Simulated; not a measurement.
### Question
YN (rock salt, space group No. 225) is relaxed with plane-wave PAW PBE. What lattice parameters of the conventional cell result?

### Answer
a = 4.906 Å.

### Question
Is it a metal or does it have a gap at this level?

### Answer
A gap of 0.21 eV, indirect.

Measured, for comparison: a (Å) 4.877 [temperature not stated; as given in G. Soto, M.G. Moreno-Armenta, A. Reyes-Serrato, Computational Materials Science (2007), arXiv:cond-mat/0703568] against 4.906. The calculation is for a static lattice.

Space group Fm-3m (rock salt). Symmetry was held in the PBE relaxation. The run is not spin-polarised. The volume moved by 18 % from the start of the relaxation. Spin–orbit coupling is left out wherever it is not named.

Potentials: the later of the program's two PAW sets.
